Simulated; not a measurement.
# CHNa (singlet): correlated methods under varied settings at angle Na2–C1–H3 = 73.1°

Aim: run CHNa (singlet) at one geometry under a spread of methods and options, and see what each costs and gives.

The runs use an electronic-structure code, Gaussian basis; the settings change from run to run.

30 further runs of the same task are left out: 16 for a known fault of the program, 10 that didn't finish, 4 set aside as unsound or not needed. Runs told in other sessions of the task aren't counted.

### 1 What is computed

The geometry derives from a PBE0/def2-TZVP stationary point (not a proven minimum). One angle is set to the value named; bond lengths are kept.

3 atoms, charge 0, spin multiplicity 1.

Atoms are counted from 1 here; the program's logs count them from 0.

Bond lengths: C1–Na2 2.359 Å, C1–H3 1.119 Å, Na2–H3 2.298 Å. Angles: Na2–C1–H3 73.1°, C1–Na2–H3 27.8°, C1–H3–Na2 79.1°.

### 2 CCSD on UHF/6-31G*

The input, in.yaml:

```yaml
crystal:
  periodic: [false, false, false]
  atoms:
    - {symbol: C, position_ang: [0.000000, -0.628053, 1.379377]}
    - {symbol: Na, position_ang: [0.000000, 0.306909, -0.786622]}
    - {symbol: H, position_ang: [0.000000, 0.483753, 1.505021]}
basis:
  gaussian: {orbitals: "6-31G*"}
magnetization: {spin_polarized: true, initial_magnetization: 0}
correlation: {method: ccsd, electrons: outside_noble_gas}
accuracy: high
scf: {lower_state_search: off}
```

Run with:

```sh
> dft run in.yaml --threads 1 --pin off --events-out ev --progress --plain --max-ram 2393MiB
```

Standard output, shortened:

```text
Functional definition: HF
  name "HF"
  cite "Fock, Z. Phys. 61, 126 (1930) doi:10.1007/BF01340294"
  parent pbe
[...]
663 factors; integrals over basis functions are off by at most 2.8e-9 eV
[...]
mean field -5444.59041993 eV, -200.0850074563 hartree, gradient 4.4e-8 eV, S^2 0.000000; 0 other end points of the search recorded, 0 dependent functions left out
6 core orbitals not correlated: weight in the atoms' cores, before any rotation towards them, 1.000 or more for the frozen orbitals, at most 0.000 for the correlated occupied ones
reference -5444.59041993 eV, -200.0850074563 hartree; 3, 3 occupied and 27, 27 virtual orbitals, 663 factors
second order -3.08177097 eV of doubles, -0.00000000 eV of singles
cycle   1  -3.45015136 eV  change   -3.7e-1 eV  update   9.1e-2
[...]
cycle  37  -3.77549090 eV  change   2.8e-10 eV  update  3.5e-10
Total energy: -5448.36591082 eV, -200.2237541877 hartree
Checks for a lower state left out: stability, starts, cluster_reference, orbital_swaps, neighbouring_geometries, increment
```

It took 1.2 s on 1 thread of Arm Neoverse N1, shared host.

From the report: ⟨S²⟩ of the determinant 0.000 (pure singlet: 0.00); correlation -3.7755 eV; T1 0.049; largest double amplitude 0.11.

### 3 CISD/6-31G

The input, in.yaml:

```yaml
crystal:
  periodic: [false, false, false]
  atoms:
    - {symbol: C, position_ang: [0.000000, -0.628053, 1.379377]}
    - {symbol: Na, position_ang: [0.000000, 0.306909, -0.786622]}
    - {symbol: H, position_ang: [0.000000, 0.483753, 1.505021]}
basis:
  gaussian: {orbitals: 6-31G}
correlation: {active_space: {ras: {orbitals: [7, 0, 15], electrons: 14, max_holes: 2, max_particles: 2}, fixed_orbitals: true}}
output: {forces: true}
```

Same command.

Standard output, shortened:

```text
Functional definition: HF
  name "HF"
  cite "Fock, Z. Phys. 61, 126 (1930) doi:10.1007/BF01340294"
  parent pbe
[...]
291 factors; integrals over basis functions are off by at most 2.9e-4 eV
[...]
mean field -5444.19878702 eV, -200.0706152124 hartree, gradient 4.6e-6 eV, S^2 0.000000; 6 other end points of the search recorded, 0 dependent functions left out
reference -5444.19878702 eV, -200.0706152124 hartree; 9, 9 occupied and 15, 15 virtual orbitals, 291 factors
state -5446.80545878 eV, -200.1664086329 hartree
[...]
Total energy: -5446.80545878 eV, -200.1664086329 hartree
Atom 0 at     0.000000    -0.628053     1.379377 Å, force     0.000000    -0.958359    -0.059979 eV/Å
Atom 1 at     0.000000     0.306909    -0.786622 Å, force    -0.000000    -0.036990    -0.783111 eV/Å
Atom 2 at     0.000000     0.483753     1.505021 Å, force     0.000000     0.995349     0.843090 eV/Å
Dipole moment:     0.000000     0.672179    -0.858455 e Å
```

Run time: 1.2 s. Hardware: 1 thread of Arm Neoverse N1, shared host.

From the report: 8,624 determinants.

### 4 CISDT/6-31G

in.yaml, as its differences from that of step 3:

```diff
@@ -8,3 +8,4 @@
   gaussian: {orbitals: 6-31G}
-correlation: {active_space: {ras: {orbitals: [7, 0, 15], electrons: 14, max_holes: 2, max_particles: 2}, fixed_orbitals: true}}
+correlation: {active_space: {ras: {orbitals: [3, 0, 15], electrons: 6, max_holes: 3, max_particles: 3}, fixed_orbitals: true}}
+scf: {lower_state_search: off}
 output: {forces: true}
```

Launched as before.

Standard output, shortened:

```text
Functional definition: HF
  name "HF"
  cite "Fock, Z. Phys. 61, 126 (1930) doi:10.1007/BF01340294"
  parent pbe
[...]
291 factors; integrals over basis functions are off by at most 2.9e-4 eV
[...]
mean field -5444.19878702 eV, -200.0706152124 hartree, gradient 4.6e-6 eV, S^2 0.000000; 0 other end points of the search recorded, 0 dependent functions left out
reference -5444.19878702 eV, -200.0706152124 hartree; 9, 9 occupied and 15, 15 virtual orbitals, 291 factors
state -5446.89628761 eV, -200.1697465309 hartree
[...]
Total energy: -5446.89628761 eV, -200.1697465309 hartree
Atom 0 at     0.000000    -0.628053     1.379377 Å, force     0.000000    -1.029617    -0.029090 eV/Å
Atom 1 at     0.000000     0.306909    -0.786622 Å, force    -0.000000    -0.019408    -0.800088 eV/Å
Atom 2 at     0.000000     0.483753     1.505021 Å, force     0.000000     1.049024     0.829178 eV/Å
Dipole moment:     0.000000     0.607143    -0.747070 e Å
Checks for a lower state left out: starts, cluster_reference, orbital_swaps, neighbouring_geometries, increment
```

Wall time 0.96 s (1 thread of Arm Neoverse N1, shared host).

From the report: 17,374 determinants.

### 5 MP2 on UHF/6-31G

The input, in.yaml:

```yaml
crystal:
  periodic: [false, false, false]
  atoms:
    - {symbol: C, position_ang: [0.000000, -0.628053, 1.379377]}
    - {symbol: Na, position_ang: [0.000000, 0.306909, -0.786622]}
    - {symbol: H, position_ang: [0.000000, 0.483753, 1.505021]}
basis:
  gaussian: {orbitals: 6-31G}
magnetization: {spin_polarized: true, initial_magnetization: 0}
correlation: {method: mp2, electrons: outside_noble_gas}
scf: {lower_state_search: light}
output: {forces: true}
```

Launched as before.

Standard output, shortened:

```text
Functional definition: HF
  name "HF"
  cite "Fock, Z. Phys. 61, 126 (1930) doi:10.1007/BF01340294"
  parent pbe
[...]
291 factors; integrals over basis functions are off by at most 2.9e-4 eV
[...]
mean field -5445.01538748 eV, -200.1006247257 hartree, gradient 2.7e-6 eV, S^2 0.959292; 22 other end points of the search recorded, 0 dependent functions left out
6 core orbitals not correlated: weight in the atoms' cores, before any rotation towards them, 1.000 or more for the frozen orbitals, at most 0.000 for the correlated occupied ones
reference -5445.01538748 eV, -200.1006247257 hartree; 3, 3 occupied and 15, 15 virtual orbitals, 291 factors
second order -1.70928317 eV of doubles, -0.00000000 eV of singles
[...]
Total energy: -5446.72467065 eV, -200.1634397236 hartree
Atom 0 at     0.000000    -0.628053     1.379377 Å, force     0.000000    -0.612303    -0.733531 eV/Å
Atom 1 at     0.000000     0.306909    -0.786622 Å, force    -0.000000    -0.329564    -0.093999 eV/Å
Atom 2 at     0.000000     0.483753     1.505021 Å, force    -0.000000     0.941867     0.827530 eV/Å
Dipole moment:     0.000000     0.887584    -1.232598 e Å
```

Run time: 1.4 s. Hardware: 1 thread of Arm Neoverse N1, shared host.

From the report: ⟨S²⟩ of the determinant 0.959 (pure singlet: 0.00). The determinant of MP2 (⟨S²⟩ 0.96) is far from a pure spin state, so its energy mixes those of several spin states; that is harmless only where they are near-degenerate.

### 6 HF/6-31++G**

The input, in.yaml:

```yaml
crystal:
  periodic: [false, false, false]
  atoms:
    - {symbol: C, position_ang: [0.000000, -0.628053, 1.379377]}
    - {symbol: Na, position_ang: [0.000000, 0.306909, -0.786622]}
    - {symbol: H, position_ang: [0.000000, 0.483753, 1.505021]}
basis:
  gaussian: {orbitals: "6-31++G**"}
magnetization: {spin_polarized: false}
hamiltonian: {xc: hf}
accuracy: high
output: {orbitals: {seedname: orbitals}}
```

The command is unchanged.

Standard output:

```text
Functional definition: HF
  name "HF"
  cite "Fock, Z. Phys. 61, 126 (1930) doi:10.1007/BF01340294"
  parent pbe
  exchange = exact_x
  correlation = 0
880 factors; integrals over basis functions are off by at most 3.4e-9 eV
mean field evaluation 1: about -5444.0225 eV, gradient 1.6e1 eV
mean field evaluation 2: about -5444.0305 eV, gradient 1.6e1 eV
mean field evaluation 4: about -5444.8524 eV, gradient 1.1e0 eV
mean field evaluation 8: about -5444.8643 eV, gradient 2.3e-3 eV
mean field evaluation 16: about -5444.4247 eV, gradient 9.6e-1 eV
mean field evaluation 32: about -5443.9866 eV, gradient 3.2e-1 eV
mean field -5444.86428652 eV, -200.0950718680 hartree, gradient 6.8e-8 eV, S^2 0.000000; 3 other end points of the search recorded, 0 dependent functions left out
reference -5444.86428652 eV, -200.0950718680 hartree; 9, 9 occupied and 39, 39 virtual orbitals, 880 factors
Total energy: -5444.86428652 eV, -200.0950718680 hartree
```

Wall time 0.96 s (1 thread of Arm Neoverse N1, shared host).

### 7 CCSDT on RHF/6-31G

in.yaml, as its differences from that of step 6:

```diff
@@ -7,6 +7,7 @@
 basis:
-  gaussian: {orbitals: "6-31++G**"}
+  gaussian: {orbitals: 6-31G}
 magnetization: {spin_polarized: false}
-hamiltonian: {xc: hf}
+correlation: {method: ccsdt, electrons: outside_noble_gas, diis_vectors: 12}
 accuracy: high
-output: {orbitals: {seedname: orbitals}}
+scf: {omitted_lower_state_checks: [cluster_reference]}
+output: {forces: true}
```

The command is unchanged.

Standard output, shortened:

```text
Functional definition: HF
  name "HF"
  cite "Fock, Z. Phys. 61, 126 (1930) doi:10.1007/BF01340294"
  parent pbe
[...]
515 factors; integrals over basis functions are off by at most 5.6e-9 eV
[...]
mean field -5444.19901909 eV, -200.0706237410 hartree, gradient 3.5e-8 eV, S^2 0.000000; 6 other end points of the search recorded, 0 dependent functions left out; unrestricted orbitals would lower it
6 core orbitals not correlated: weight in the atoms' cores, before any rotation towards them, 1.000 or more for the frozen orbitals, at most 0.000 for the correlated occupied ones
reference -5444.19901909 eV, -200.0706237410 hartree; 3, 3 occupied and 15, 15 virtual orbitals, 515 factors
second order -2.09630155 eV of doubles, -0.00000000 eV of singles
cycle   1  -2.39278608 eV  change   -3.0e-1 eV  update   1.1e-1
[...]
cycle  43  -2.86103027 eV  change  -2.0e-10 eV  update  5.6e-10
[...]
Total energy: -5447.06004936 eV, -200.1757646640 hartree
Atom 0 at     0.000000    -0.628053     1.379377 Å, force     0.000000    -1.103038     0.014997 eV/Å
Atom 1 at     0.000000     0.306909    -0.786622 Å, force    -0.000000     0.002733    -0.842555 eV/Å
Atom 2 at     0.000000     0.483753     1.505021 Å, force     0.000000     1.100305     0.827558 eV/Å
Dipole moment:     0.000000     0.556692    -0.632483 e Å
Checks for a lower state left out: cluster_reference
```

Wall time 3 s (1 thread of Arm Neoverse N1, shared host).

From the report: correlation -2.8610 eV; T1 0.073; largest double amplitude 0.16.

### 8 CCSDT(Q)/B on RHF/6-31G

in.yaml, as its differences from that of step 7:

```diff
@@ -9,5 +9,3 @@
 magnetization: {spin_polarized: false}
-correlation: {method: ccsdt, electrons: outside_noble_gas, diis_vectors: 12}
+correlation: {method: ccsdt_q_b, electrons: outside_noble_gas, diis_vectors: 2}
 accuracy: high
-scf: {omitted_lower_state_checks: [cluster_reference]}
-output: {forces: true}
```

Same command.

Standard output, shortened:

```text
Functional definition: HF
  name "HF"
  cite "Fock, Z. Phys. 61, 126 (1930) doi:10.1007/BF01340294"
  parent pbe
[...]
515 factors; integrals over basis functions are off by at most 5.6e-9 eV
[...]
mean field -5444.19901909 eV, -200.0706237410 hartree, gradient 3.5e-8 eV, S^2 0.000000; 6 other end points of the search recorded, 0 dependent functions left out; unrestricted orbitals would lower it
determinant -5444.19901909 eV, -200.0706237410 hartree, with singles and doubles -5446.91037234 eV, -200.1702641350 hartree
determinant -5443.14121980 eV, -200.0317503340 hartree, with singles and doubles -5445.74729777 eV, -200.1275219330 hartree
6 core orbitals not correlated: weight in the atoms' cores, before any rotation towards them, 1.000 or more for the frozen orbitals, at most 0.000 for the correlated occupied ones
reference -5444.19901909 eV, -200.0706237410 hartree; 3, 3 occupied and 15, 15 virtual orbitals, 515 factors
second order -2.09630155 eV of doubles, -0.00000000 eV of singles
cycle   1  -2.39278608 eV  change   -3.0e-1 eV  update   1.1e-1
[...]
cycle  96  -2.86103026 eV  change  -8.2e-11 eV  update  3.3e-10
perturbative correction -0.01332095 eV, -0.0004895359 hartree
Total energy: -5447.07337031 eV, -200.1762541999 hartree
```

Wall time 2 s (1 thread of Arm Neoverse N1, shared host).

From the report: correlation -2.8744 eV; T1 0.073; largest double amplitude 0.16.

### 9 MRCISD+Q(2,9)/6-31G

in.yaml, as its differences from that of step 8:

```diff
@@ -8,4 +8,3 @@
   gaussian: {orbitals: 6-31G}
-magnetization: {spin_polarized: false}
-correlation: {method: ccsdt_q_b, electrons: outside_noble_gas, diis_vectors: 2}
-accuracy: high
+correlation: {method: fic_mrcisd_q, electrons: outside_noble_gas, active_space: {window: {electrons: 2, orbitals: 9}}}
+scf: {lower_state_search: full}
```

The command is unchanged.

Standard output, shortened:

```text
Functional definition: HF
  name "HF"
  cite "Fock, Z. Phys. 61, 126 (1930) doi:10.1007/BF01340294"
  parent pbe
[...]
291 factors; integrals over basis functions are off by at most 2.9e-4 eV
[...]
mean field -5444.19878702 eV, -200.0706152124 hartree, gradient 4.6e-6 eV, S^2 0.000000; 6 other end points of the search recorded, 0 dependent functions left out; unrestricted orbitals would lower it
reference -5444.19878702 eV, -200.0706152124 hartree; 9, 9 occupied and 15, 15 virtual orbitals, 291 factors
state -5445.02389255 eV, -200.1009372814 hartree
contracted CI cycle   1: correlation 0.00000000 eV, 0.0000000000 hartree, residual 9.65e0 eV
contracted CI cycle   2: correlation -1.69978406 eV, -0.0624659121 hartree, residual 2.62e0 eV
contracted CI cycle   3: correlation -1.88676699 eV, -0.0693374079 hartree, residual 1.14e0 eV
contracted CI cycle   4: correlation -1.92153732 eV, -0.0706151942 hartree, residual 4.86e-1 eV
contracted CI cycle   5: correlation -1.92828715 eV, -0.0708632459 hartree, residual 2.49e-1 eV
contracted CI cycle   6: correlation -1.93014318 eV, -0.0709314537 hartree, residual 1.22e-1 eV
contracted CI cycle   7: correlation -1.93060134 eV, -0.0709482906 hartree, residual 6.72e-2 eV
contracted CI cycle   8: correlation -1.93074110 eV, -0.0709534266 hartree, residual 3.40e-2 eV
contracted CI cycle   9: correlation -1.93077177 eV, -0.0709545539 hartree, residual 1.44e-2 eV
contracted CI cycle  10: correlation -1.93077694 eV, -0.0709547437 hartree, residual 5.50e-3 eV
contracted CI cycle  11: correlation -1.93077787 eV, -0.0709547779 hartree, residual 2.60e-3 eV
contracted CI cycle  12: correlation -1.93077808 eV, -0.0709547856 hartree, residual 1.11e-3 eV
state -5445.02389255 eV, -200.1009372814 hartree; corrected -5447.06379282 eV, -200.1759022336 hartree
WARN: 2 active orbitals are nearly empty or full. The corrections depend on them more than the energy does, and are more stable in an active space without them
Total energy: -5447.06379282 eV, -200.1759022336 hartree
```

It took 9 s on 1 thread of Arm Neoverse N1, shared host; peak memory 0.3 GiB.

From the report: 45 determinants; active occupations 1.75, 0.14, 0.11, 0.00, 0.00, 0.00, 0.00, 0.00, 0.00. The report marks this result as in doubt.

### 10 BCCD(T) on RHF/def2-TZVP

The input, in.yaml:

```yaml
crystal:
  periodic: [false, false, false]
  atoms:
    - {symbol: C, position_ang: [0.000000, -0.628053, 1.379377]}
    - {symbol: Na, position_ang: [0.000000, 0.306909, -0.786622]}
    - {symbol: H, position_ang: [0.000000, 0.483753, 1.505021]}
basis:
  gaussian: {orbitals: def2-TZVP}
magnetization: {spin_polarized: false}
correlation: {method: bccd_t, electrons: valence}
scf: {lower_state_search: off}
output: {forces: true}
```

The command is unchanged.

Standard output, shortened:

```text
Functional definition: HF
  name "HF"
  cite "Fock, Z. Phys. 61, 126 (1930) doi:10.1007/BF01340294"
  parent pbe
[...]
531 factors; integrals over basis functions are off by at most 1.5e-3 eV
[...]
mean field -5445.46180646 eV, -200.1170303207 hartree, gradient 3.0e-6 eV, S^2 0.000000; 0 other end points of the search recorded, 0 dependent functions left out; unrestricted orbitals would lower it
2 core orbitals not correlated: weight in the atoms' cores, before any rotation towards them, 1.000 or more for the frozen orbitals, at most 0.000 for the correlated occupied ones
reference -5445.46180646 eV, -200.1170303207 hartree; 7, 7 occupied and 60, 60 virtual orbitals, 531 factors
second order -8.39004356 eV of doubles, -0.00000000 eV of singles
cycle   1  -8.86042470 eV  change   -4.7e-1 eV  update   8.1e-2
[...]
cycle  20  -9.16317590 eV  change   -2.5e-7 eV  update   4.1e-7
perturbative correction -0.29229939 eV, -0.0107418043 hartree
[...]
Total energy: -5454.91728174 eV, -200.4645126283 hartree
Atom 0 at     0.000000    -0.628053     1.379377 Å, force    -0.000000    -0.370724    -0.301842 eV/Å
Atom 1 at     0.000000     0.306909    -0.786622 Å, force     0.000000    -0.156719    -0.396589 eV/Å
Atom 2 at     0.000000     0.483753     1.505021 Å, force    -0.000000     0.527444     0.698432 eV/Å
Dipole moment:     0.000000     0.736451    -1.118557 e Å
Checks for a lower state left out: starts, cluster_reference, orbital_swaps, neighbouring_geometries, increment
```

Run time: 15 s. Hardware: 1 thread of Arm Neoverse N1, shared host; peak memory 0.28 GiB.

From the report: correlation -9.4555 eV; largest double amplitude 0.09.

### 11 All runs side by side

Where basis and cores are those of an earlier FCI/6-31G run (-5447.0766 eV), and the records show the same count of frozen orbitals and kind of state, the miss against it is given; a blank cell means that this couldn't be shown. † marks a result that the program doubts.

```csv
level,correlated,functions,energy (eV),from FCI (meV),time
CCSD on UHF/6-31G*,outside noble gas,36,-5448.3659,,1.2 s
CISD/6-31G,valence,24,-5446.8055,,1.2 s
CISDT/6-31G,outside noble gas,24,-5446.8963,180.3,0.96 s
MP2 on UHF/6-31G,outside noble gas,24,-5446.7247,351.9,1.4 s
HF/6-31++G**,,48,-5444.8643,,0.96 s
CCSDT on RHF/6-31G,outside noble gas,24,-5447.0600,16.5,3 s
CCSDT(Q)/B on RHF/6-31G,outside noble gas,24,-5447.0734,3.2,2 s
"MRCISD+Q(2,9)/6-31G †",outside noble gas,24,-5447.0638,12.8,9 s
BCCD(T) on RHF/def2-TZVP,valence,69,-5454.9173,,15 s
```

### 12 What came out

```
quantity                           value
    runs                               9
quickest             CISDT/6-31G, 0.96 s
 slowest  BCCD(T) on RHF/def2-TZVP, 15 s
```

**Reading.** Total energies in different bases, with other cores or another treatment of relativity can't be set against each other. BCCD(T) on RHF/def2-TZVP took 15 times as long as CISDT/6-31G; the jobs differ in more than the method. Among the correlated runs with a miss given, it spans +3 to +352 meV.
